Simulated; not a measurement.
# Si₂H₅ radical (SMILES [SiH2][SiH3]): single points off equilibrium

How do the functionals fare away from a minimum? The structure is a structure displaced at random from a GFN2-xTB minimum.

Program: an electronic-structure code, Gaussian basis. Level of theory: single points in def2-TZVPP. These are calculated values, not measurements.

Correlated methods freeze the cores. Orbitals are unrestricted.

## Step 1: The starting structure

SMILES `[SiH2][SiH3]`, 7 atoms, charge 0, spin multiplicity 2.

Atoms are counted from 1 here; the program's logs count them from 0.

Bond lengths: Si1–Si2 1.958 Å, Si1–H3 1.633 Å, Si1–H4 1.669 Å, Si2–H5 1.357 Å, Si2–H6 1.469 Å, Si2–H7 1.362 Å. Angles: Si2–Si1–H3 126.6°, Si2–Si1–H4 123.4°, H3–Si1–H4 94.7°, Si1–Si2–H5 117.5°, Si1–Si2–H6 122.9°, Si1–Si2–H7 115.1°, H5–Si2–H6 93.7°, H5–Si2–H7 107.6°, H6–Si2–H7 96.3°.

Geometry (Å):

```xyz
7
charge 0, multiplicity 2
Si   -0.1848   -1.1785   -0.1954
Si    0.3097    0.7159   -0.1577
H    -0.0897   -2.2339    1.0469
H    -1.6658   -1.7302   -0.7317
H     0.1266    1.4347   -1.2941
H    -0.3733    1.7025    0.6903
H     1.5680    0.9748    0.2950
```

## Step 2: CCSD(T)/def2-TZVPP

File run/in.yaml:

```yaml
crystal:
  periodic: [false, false, false]
  atoms:
    - {symbol: Si, position_ang: [-0.184800, -1.178500, -0.195400]}
    - {symbol: Si, position_ang: [0.309700, 0.715900, -0.157700]}
    - {symbol: H, position_ang: [-0.089700, -2.233900, 1.046900]}
    - {symbol: H, position_ang: [-1.665800, -1.730200, -0.731700]}
    - {symbol: H, position_ang: [0.126600, 1.434700, -1.294100]}
    - {symbol: H, position_ang: [-0.373300, 1.702500, 0.690300]}
    - {symbol: H, position_ang: [1.568000, 0.974800, 0.295000]}
basis:
  gaussian: {orbitals: def2-TZVPP}
magnetization: {spin_polarized: true, initial_magnetization: 1}
correlation: {method: ccsd_t}
scf: {omitted_lower_state_checks: [cluster_reference]}
output: {forces: true}
```

The command line of these runs was not kept.

Output (excerpt; [...] marks lines left out):

```text
Functional definition: HF
  name "HF"
  cite "Fock, Z. Phys. 61, 126 (1930) doi:10.1007/BF01340294"
  parent pbe
[...]
855 factors; integrals over basis functions are off by at most 9.8e-4 eV
[...]
mean field -15800.38116510 eV, -580.6532979344 hartree, gradient 2.4e-6 eV, S^2 0.765752; 0 other end points of the search recorded, 0 dependent functions left out
10 core orbitals not correlated: weight in the atoms' cores, before any rotation towards them, 1.000 or more for the frozen orbitals, at most 0.000 for the correlated occupied ones
reference -15800.38116510 eV, -580.6532979344 hartree; 7, 6 occupied and 137, 138 virtual orbitals, 855 factors
second order -6.73422093 eV of doubles, -0.00000000 eV of singles
cycle   1  -7.65283317 eV  change   -9.2e-1 eV  update   8.0e-2
[...]
cycle  12  -8.03774479 eV  change    1.1e-6 eV  update   1.9e-6
perturbative correction -0.27595584 eV, -0.0101411901 hartree
[...]
working
Total energy: -15808.69486573 eV, -580.9588207973 hartree
Atom 0 at    -0.184800    -1.178500    -0.195400 Å, force    -4.302203   -10.328470     0.631821 eV/Å
Atom 1 at     0.309700     0.715900    -0.157700 Å, force     0.036872     6.755827     1.891593 eV/Å
Atom 2 at    -0.089700    -2.233900     1.046900 Å, force     0.343680     1.510864    -1.281333 eV/Å
Atom 3 at    -1.665800    -1.730200    -0.731700 Å, force     1.932376     1.079276     0.360708 eV/Å
Atom 4 at     0.126600     1.434700    -1.294100 Å, force    -0.254672     1.011174    -3.064937 eV/Å
Atom 5 at    -0.373300     1.702500     0.690300 Å, force    -0.711700    -0.071529     0.719541 eV/Å
Atom 6 at     1.568000     0.974800     0.295000 Å, force     2.955647     0.042857     0.742607 eV/Å
Dipole moment:     0.062027    -0.044447    -0.042909 e Å
Checks for a lower state left out: cluster_reference
```

It took 88 s on 4 threads, shared host; peak memory 4 GiB.

## Step 3: PBE0-D4/def2-TZVPP

Edit run/in.yaml of step 2 so:

```diff
@@ -13,4 +13,3 @@
 magnetization: {spin_polarized: true, initial_magnetization: 1}
-correlation: {method: ccsd_t}
-scf: {omitted_lower_state_checks: [cluster_reference]}
-output: {forces: true}
+hamiltonian: {xc: pbe0, dispersion: d4}
+output: {forces: true, orbitals: {seedname: orbitals}}
```

Output (excerpt; [...] marks lines left out):

```text
Functional definition: PBE0
  name "PBE0"
  cite "Adamo & Barone, J. Chem. Phys. 110, 6158 (1999) doi:10.1063/1.478522"
  cite "Perdew, Burke & Ernzerhof, Phys. Rev. Lett. 77, 3865 (1996) doi:10.1103/PhysRevLett.77.3865"
[... 1 set-up line as earlier in the session ...]
[...]
877 factors; their error is unknown
[...]
mean field -15826.57338227 eV, -581.6158441616 hartree, gradient 1.2e-5 eV, S^2 0.756224; 0 other end points of the search recorded, 0 dependent functions left out
[...]
reference -15826.57341380 eV, -581.6158453205 hartree; 17, 16 occupied and 137, 138 virtual orbitals, 877 factors
Total energy: -15826.68054364 eV, -581.6197822694 hartree
Atom 0 at    -0.184800    -1.178500    -0.195400 Å, force    -4.142755    -9.829934     0.623500 eV/Å
Atom 1 at     0.309700     0.715900    -0.157700 Å, force    -0.101807     6.114518     1.844709 eV/Å
Atom 2 at    -0.089700    -2.233900     1.046900 Å, force     0.343240     1.472439    -1.245768 eV/Å
Atom 3 at    -1.665800    -1.730200    -0.731700 Å, force     1.890490     1.059268     0.346650 eV/Å
Atom 4 at     0.126600     1.434700    -1.294100 Å, force    -0.274658     1.082268    -3.101323 eV/Å
Atom 5 at    -0.373300     1.702500     0.690300 Å, force    -0.726518     0.016940     0.750124 eV/Å
Atom 6 at     1.568000     0.974800     0.295000 Å, force     3.012008     0.084500     0.782108 eV/Å
Dipole moment:     0.063519    -0.027043    -0.040018 e Å
```

It took 1.8 s on 4 threads, shared host; peak memory 0.33 GiB.

## Step 4: wB97M-V/def2-TZVPP

Edit run/in.yaml of step 3 so:

```diff
@@ -13,3 +13,3 @@
 magnetization: {spin_polarized: true, initial_magnetization: 1}
-hamiltonian: {xc: pbe0, dispersion: d4}
-output: {forces: true, orbitals: {seedname: orbitals}}
+hamiltonian: {xc: {name: wB97M-V}}
+output: {forces: true}
```

The log in run was not kept; the run's report gives a total energy of -15831.528320 eV.

Run time: 6.6 s. Hardware: 4 threads, shared host; peak memory 0.5 GiB.

## Step 5: r2SCAN-D4/def2-TZVPP

Edit run/in.yaml of step 4 so:

```diff
@@ -13,3 +13,3 @@
 magnetization: {spin_polarized: true, initial_magnetization: 1}
-hamiltonian: {xc: {name: wB97M-V}}
+hamiltonian: {xc: r2scan, dispersion: d4}
 output: {forces: true}
```

The log in run was not kept; the run's report gives a total energy of -15831.905058 eV.

Wall time 3.1 s (4 threads, shared host); peak memory 0.22 GiB.

## Step 6: PBE-D4/def2-TZVPP

Edit run/in.yaml of step 5 so:

```diff
@@ -13,3 +13,3 @@
 magnetization: {spin_polarized: true, initial_magnetization: 1}
-hamiltonian: {xc: r2scan, dispersion: d4}
+hamiltonian: {xc: pbe, dispersion: d4}
 output: {forces: true}
```

The log in run was not kept; the run's report gives a total energy of -15825.051678 eV.

Run time: 1.4 s. Hardware: 4 threads, shared host; peak memory 0.18 GiB.

## Step 7: SPW92/def2-TZVPP

Edit run/in.yaml of step 6 so:

```diff
@@ -13,3 +13,3 @@
 magnetization: {spin_polarized: true, initial_magnetization: 1}
-hamiltonian: {xc: pbe, dispersion: d4}
+hamiltonian: {xc: lda}
 output: {forces: true}
```

The log in run was not kept; the run's report gives a total energy of -15768.822872 eV.

It took 0.81 s on 4 threads, shared host; peak memory 0.17 GiB.

## Step 8: wB97X-V/def2-TZVPP

Edit run/in.yaml of step 7 so:

```diff
@@ -13,3 +13,3 @@
 magnetization: {spin_polarized: true, initial_magnetization: 1}
-hamiltonian: {xc: lda}
+hamiltonian: {xc: {name: wB97X-V}}
 output: {forces: true}
```

The log in run was not kept; the run's report gives a total energy of -15830.661168 eV.

Run time: 5.5 s. Hardware: 4 threads, shared host; peak memory 0.46 GiB.

## Step 9: Side by side

```
   method  RMS force component (eV/Å)  RMS error against CCSD(T) (eV/Å)  angle to CCSD(T) forces (°)  dipole (D)
  CCSD(T)                       3.122                         reference                    reference        0.42
  PBE0-D4                       2.970                             0.187                          2.1        0.38
  wB97M-V                       3.019                             0.124                          1.3        0.51
r2SCAN-D4                       2.944                             0.209                          2.1        0.39
   PBE-D4                       2.845                             0.348                          4.1        0.35
    SPW92                       2.685                             0.527                          5.9        0.28
  wB97X-V                       3.084                             0.069                          1.1        0.43
```

Energy less the free neutral atoms in their ground states at the same level (atoms from separate runs):

Differences are taken before rounding.

```
      method                    rung  energy less atoms (kJ/mol)  from CCSD(T) (kJ/mol)
       SPW92                     LDA                     -1830.0                 -243.2
      PBE-D4                     GGA                     -1617.5                  -30.7
   r2SCAN-D4                meta-GGA                     -1653.0                  -66.3
     PBE0-D4                  hybrid                     -1616.4                  -29.6
     wB97X-V  range-separated hybrid                     -1650.6                  -63.8
     wB97M-V  range-separated hybrid                     -1634.1                  -47.3
Hartree-Fock            wavefunction                     -1188.2                 +398.5
         MP2            wavefunction                     -1543.7                  +43.1
        CCSD            wavefunction                     -1573.2                  +13.6
     CCSD(T)            wavefunction                     -1586.8                      0
```

What each level took, beside its miss in the forces (shared host):

```
   method    time  RMS force error (eV/Å)
  CCSD(T)    88 s                       0
  PBE0-D4   1.8 s                   0.187
  wB97M-V   6.6 s                   0.124
r2SCAN-D4   3.1 s                   0.209
   PBE-D4   1.4 s                   0.348
    SPW92  0.81 s                   0.527
  wB97X-V   5.5 s                   0.069
```

## Step 10: Outcome

| quantity | value |
| --- | --- |
| energy less free atoms, CCSD(T)/def2-TZVPP | -1586.8 kJ/mol |
| RMS force component | 2.685 to 3.122 eV/Å over the methods |
| RMS force error | PBE0-D4 0.187, wB97M-V 0.124, r2SCAN-D4 0.209, PBE-D4 0.348, SPW92 0.527, wB97X-V 0.069 eV/Å |
| HOMO and LUMO, PBE0-D4 | -6.46 and -3.08 eV |
| T1 diagnostic | 0.018 |

What this shows: Against CCSD(T) the functionals' energies less atoms differ by -243.2 to -29.6 kJ/mol, PBE-D4 by -30.7 kJ/mol. The reference is not at the basis limit: in triple zeta CCSD(T) underbinds, which counts against methods that bind more; the gaps are no ranking. On forces the order runs from wB97X-V to SPW92. Frozen-core CCSD(T) forces in triple zeta carry basis errors of their own, and this is one geometry, so small gaps rank nothing.
